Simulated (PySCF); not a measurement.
# BSiH5 (BH2(SiH3)) at 6 levels

Aim: a comparison of 6 runs (B3LYP/STO-6G, PBE0/STO-6G, SVWN5/STO-6G, r2SCAN/STO-6G, wB97X-V/STO-6G, CCSDTQ/STO-6G) of BSiH5 (BH2(SiH3)). Input form: a Python script.

Program for the calculation: PySCF 2.14.0.

## (1) The system as given

BSiH5: 7 atoms, total charge 0, spin state singlet. As SMILES, `[H]B([H])[SiH3]`. The coordinates come from a GFN2-xTB relaxation.

Bond lengths: B1–Si4 1.956 Å, B1–H2 1.170 Å, B1–H3 1.170 Å, Si4–H5 1.472 Å, Si4–H6 1.472 Å, Si4–H7 1.474 Å. Angles: B1–Si4–H5 115.1°, B1–Si4–H6 115.2°, B1–Si4–H7 111.4°, H2–B1–Si4 121.7°, H3–B1–Si4 121.7°, H5–Si4–H6 104.4°, H5–Si4–H7 104.9°, H6–Si4–H7 104.9°, H2–B1–H3 116.6°.

## (2) A single-point energy at B3LYP/STO-6G (run 1)

Input file job.py:

```python
from pyscf import gto, dft

mol = gto.M(
    atom='''
B        0.595540       1.038560       0.005960
H        1.765140       1.076930       0.027400
H        0.039220       2.066980      -0.048000
Si      -0.377680      -0.657970       0.018400
H       -1.713750      -0.605710       0.632990
H        0.300530      -1.764180       0.713070
H       -0.608990      -1.154610      -1.349820
''',
    spin=0,
    basis='sto-6g',
    verbose=3,
    max_memory=1860,
)

mf = dft.RKS(mol, xc='b3lyp')
mf.conv_tol = 1e-10
mf.grids.level = 5
mf.kernel()
if not mf.converged:
    mf = mf.newton().run(mf.mo_coeff, mf.mo_occ)

energy = mf.e_tot
print(f'total energy: {energy:.8f} hartree')
```

Started as:

```bash
$ OMP_NUM_THREADS=1 python job.py
```

The program printed:

```text
converged SCF energy = -316.217862141271
total energy: -316.21786214 hartree
```

Run time: 3.9 s. Hardware: 1 thread of Arm Neoverse V1, shared host; peak memory 0.2 GiB.

## (3) A single-point energy at PBE0/STO-6G (run 2)

Input file calc.py:

```python
# BH2(SiH3)
from pyscf import gto, dft

mol = gto.M(
    atom='''
B    0.595540   1.038560   0.005960
H    1.765140   1.076930   0.027400
H    0.039220   2.066980  -0.048000
Si  -0.377680  -0.657970   0.018400
H   -1.713750  -0.605710   0.632990
H    0.300530  -1.764180   0.713070
H   -0.608990  -1.154610  -1.349820
''',
    max_memory=1860,
    basis='sto-6g',
    verbose=4,
    spin=0,
    charge=0,
)

myscf = dft.RKS(mol)
myscf.xc = 'pbe0'
myscf.conv_tol = 1e-10
myscf.grids.level = 5
myscf.kernel()
if not myscf.converged:
    myscf = myscf.newton().run(myscf.mo_coeff, myscf.mo_occ)

energy = myscf.e_tot
print(f'total energy: {energy:.8f} hartree')
```

Started as:

```bash
$ OMP_NUM_THREADS=1 python calc.py
```

The program printed:

```text
PySCF version 2.14.0

[INPUT] num. atoms = 7
[INPUT] num. electrons = 24
[INPUT] charge = 0
[INPUT] spin (= nelec alpha-beta = 2S) = 0
[INPUT] symmetry False subgroup None
[INPUT] Mole.unit = angstrom
[INPUT] Symbol           X                Y                Z      unit          X                Y                Z       unit  Magmom
[INPUT]  1 B      0.595540000000   1.038560000000   0.005960000000 AA    1.125407496223   1.962593963928   0.011262767702 Bohr   0.0
[INPUT]  2 H      1.765140000000   1.076930000000   0.027400000000 AA    3.335631171515   2.035102755328   0.051778495813 Bohr   0.0
[INPUT]  3 H      0.039220000000   2.066980000000  -0.048000000000 AA    0.074115058605   3.906026104953  -0.090706853979 Bohr   0.0
[INPUT]  4 Si    -0.377680000000  -0.657970000000   0.018400000000 AA   -0.713711762726  -1.243383098180   0.034770960692 Bohr   0.0
[INPUT]  5 H     -1.713750000000  -0.605710000000   0.632990000000 AA   -3.238518145973  -1.144626010910   1.196177739588 Bohr   0.0
[INPUT]  6 H      0.300530000000  -1.764180000000   0.713070000000 AA    0.567919392216  -3.333817034435   1.347507007644 Bohr   0.0
[INPUT]  7 H     -0.608990000000  -1.154610000000  -1.349820000000 AA   -1.150824312599  -2.181896680684  -2.550790117460 Bohr   0.0

nuclear repulsion = 48.5201342388537
number of shells = 13
number of NR pGTOs = 114
number of NR cGTOs = 19
basis = sto-6g
ecp = {}

******** <class 'pyscf.dft.rks.RKS'> ********
method = RKS
initial guess = minao
damping factor = 0
level_shift factor = 0
DIIS = <class 'pyscf.scf.diis.CDIIS'>
diis_start_cycle = 1
diis_space = 8
diis_damp = 0
SCF conv_tol = 1e-10
SCF conv_tol_grad = None
SCF max_cycles = 50
direct_scf = True
direct_scf_tol = 1e-13
XC library pyscf.dft.libxc version 7.0.0
    S. Lehtola, C. Steigemann, M. J.T. Oliveira, and M. A.L. Marques.,  SoftwareX 7, 1–5 (2018)
XC functionals = pbe0
radial grids:
    Treutler-Ahlrichs [JCP 102, 346 (1995); DOI:10.1063/1.469408] (M4) radial grids

becke partition: Becke, JCP 88, 2547 (1988); DOI:10.1063/1.454033
pruning grids: <function nwchem_prune>
grids dens level: 5
symmetrized grids: False
atomic radii adjust function: <function treutler_atomic_radii_adjust>
small_rho_cutoff = 0
Set gradient conv threshold to 1e-05
Initial guess from minao.
tot grids = 204416
init E= -315.676056355284
  HOMO = -0.292184089324085  LUMO = -0.0633820507273807  gap/eV = 6.22602
cycle= 1 E= -316.027694266173  delta_E= -0.352  |g|= 0.0989  |ddm|= 2.65
  HOMO = -0.275366056061006  LUMO = 0.00569731536932971  gap/eV = 7.64812
cycle= 2 E= -316.03099157824  delta_E= -0.0033  |g|= 0.0532  |ddm|= 0.269
  HOMO = -0.259860288338579  LUMO = 0.0241999071542583  gap/eV = 7.72967
cycle= 3 E= -316.03215026335  delta_E= -0.00116  |g|= 0.00424  |ddm|= 0.098
  HOMO = -0.261137838097081  LUMO = 0.0231191485610391  gap/eV = 7.73503
cycle= 4 E= -316.032158767746  delta_E= -8.5e-06  |g|= 0.000507  |ddm|= 0.00911
  HOMO = -0.261089933608688  LUMO = 0.0232597504443314  gap/eV = 7.73755
cycle= 5 E= -316.032158900508  delta_E= -1.33e-07  |g|= 7.03e-05  |ddm|= 0.00113
  HOMO = -0.261089813541799  LUMO = 0.0232445093261638  gap/eV = 7.73713
cycle= 6 E= -316.032158902521  delta_E= -2.01e-09  |g|= 1.58e-05  |ddm|= 0.000145
  HOMO = -0.2610889757362  LUMO = 0.0232485090582717  gap/eV = 7.73722
cycle= 7 E= -316.032158902635  delta_E= -1.14e-10  |g|= 1.47e-06  |ddm|= 3.05e-05
  HOMO = -0.261089347170137  LUMO = 0.0232481072060726  gap/eV = 7.73722
cycle= 8 E= -316.032158902636  delta_E= -1.02e-12  |g|= 9.34e-08  |ddm|= 4.13e-06
  HOMO = -0.261089347592998  LUMO = 0.0232481391989926  gap/eV = 7.73722
Extra cycle  E= -316.032158902636  delta_E= 1.14e-13  |g|= 2.17e-08  |ddm|= 2.76e-07
converged SCF energy = -316.032158902636
total energy: -316.03215890 hartree
```

Wall time 3.9 s (1 thread of Arm Neoverse V1, shared host); peak memory 0.2 GiB.

## (4) A single-point energy at SVWN5/STO-6G (run 3)

Input file input.xyz:

```xyz
7
BH5Si
B      0.595540     1.038560     0.005960
H      1.765140     1.076930     0.027400
H      0.039220     2.066980    -0.048000
Si    -0.377680    -0.657970     0.018400
H     -1.713750    -0.605710     0.632990
H      0.300530    -1.764180     0.713070
H     -0.608990    -1.154610    -1.349820
```

Input file calc.py:

```python
# BH2(SiH3)
from pyscf import gto, dft

mol = gto.M(
    atom='input.xyz',
    max_memory=1860,
    verbose=3,
    spin=0,
    basis='sto-6g',
)

calc0 = dft.RKS(mol, xc='svwn')
calc0.grids.level = 5
calc0.conv_tol = 1e-10
calc0.kernel()
if not calc0.converged:
    calc0 = calc0.newton().run(calc0.mo_coeff, calc0.mo_occ)

e_tot = calc0.e_tot
print('E(%s) = %.9f' % ('SVWN5', e_tot))
```

Started as:

```bash
$ OMP_NUM_THREADS=1 python calc.py
```

The program printed:

```text
converged SCF energy = -314.639029251943
E(SVWN5) = -314.639029252
```

Wall time 2.9 s (1 thread of Arm Neoverse V1, shared host); peak memory 0.15 GiB.

Runs 4 to 5 aren't shown in full; the table further down has their settings and results.

## (5) A single-point energy at CCSDTQ/STO-6G (run 6)

Input file run.py:

```python
# BH2(SiH3)
from pyscf import gto, scf, cc

mol = gto.Mole()
mol.atom = '''
B    0.595540   1.038560   0.005960
H    1.765140   1.076930   0.027400
H    0.039220   2.066980  -0.048000
Si  -0.377680  -0.657970   0.018400
H   -1.713750  -0.605710   0.632990
H    0.300530  -1.764180   0.713070
H   -0.608990  -1.154610  -1.349820
'''
mol.basis = 'sto-6g'
mol.verbose = 3
mol.charge = 0
mol.max_memory = 1860
mol.build()

hf = scf.RHF(mol)
hf.conv_tol = 1e-10
hf.kernel()
if not hf.converged:
    hf = hf.newton().run(hf.mo_coeff, hf.mo_occ)

mycc = cc.CCSDTQ(hf, frozen=6)
mycc.kernel()
etot = mycc.e_tot
print(f'total energy: {etot:.8f} hartree')
```

Started as:

```bash
$ OMP_NUM_THREADS=1 python run.py
```

The program printed:

```text
converged SCF energy = -315.397735331782
_make_eris_incore_RCCSDTQ

WARN: A large `blksize` is being used, which may cause large memory consumption
      for storing contraction intermediates. If memory is sufficient, consider using
      `pyscf.cc.rccsdtq_highm.RCCSDTQ` instead.

RCCSDTQ converged
E(RCCSDTQ) = -315.505554943529   E_corr = -0.1078196117470832
E_corr(same-spin) = -0.00300109605584945
E_corr(oppo-spin) = -0.104818515691234
total energy: -315.50555494 hartree
```

Run time: 28 s. Hardware: 1 thread of Arm Neoverse V1, shared host; peak memory 0.17 GiB.

## (6) The series

| run | level | nlc grid | integration grid | energy (Eh) | dipole moment (D) of the reference | HOMO energy (eV) | LUMO energy (eV) | wall time |
| --- | --- | --- | --- | --- | --- | --- | --- | --- |
| 1 | B3LYP/STO-6G | – | 5 | -316.217862 | 0.25 | -6.94 | 0.34 | 3.9 s |
| 2 | PBE0/STO-6G | – | 5 | -316.032159 | 0.24 | -7.10 | 0.63 | 3.9 s |
| 3 | SVWN5/STO-6G | – | 5 | -314.639029 | 0.08 | -5.58 | -0.81 | 2.9 s |
| 4 | r2SCAN/STO-6G | – | 5 | -316.156825 | 0.21 | -6.13 | -0.19 | 5.1 s |
| 5 | wB97X-V/STO-6G | 1 | 5 | -316.150040 | 0.34 | -9.56 | 3.26 | 27 s |
| 6 | CCSDTQ/STO-6G | – | – | -315.505555 | 0.48 | -10.17 | 5.88 | 28 s |

## (7) Summary of results

| quantity | value |
| --- | --- |
| run 6: total energy | -315.50555 Eh |
| run 6: dipole moment (Hartree–Fock density) | 0.48 D |
| run 6: HOMO energy (Hartree–Fock orbitals) | -10.17 eV |
| run 6: LUMO energy (Hartree–Fock orbitals) | 5.88 eV |
| run 6: HOMO–LUMO gap (Hartree–Fock orbitals) | 16.05 eV |
| run 6: correlation energy (6 core orbitals frozen) | -107.8 mEh |
| run 6: T1 diagnostic | 0.006 |

**Reading.** Over runs 1, 2, 3, 4, 5 the dipole moment (its size) runs from 0.08 D (SVWN5/STO-6G) to 0.34 D (wB97X-V/STO-6G). Over runs 1, 2, 3, 4, 5 the HOMO–LUMO gap runs from 4.77 eV (SVWN5/STO-6G) to 12.82 eV (wB97X-V/STO-6G). Totals of different functionals can't be ranked against each other. In runs 1, 2, 3, 4, 5, 6 the basis is minimal, so the values are rough. All runs together took 70 s, the longest 28 s.
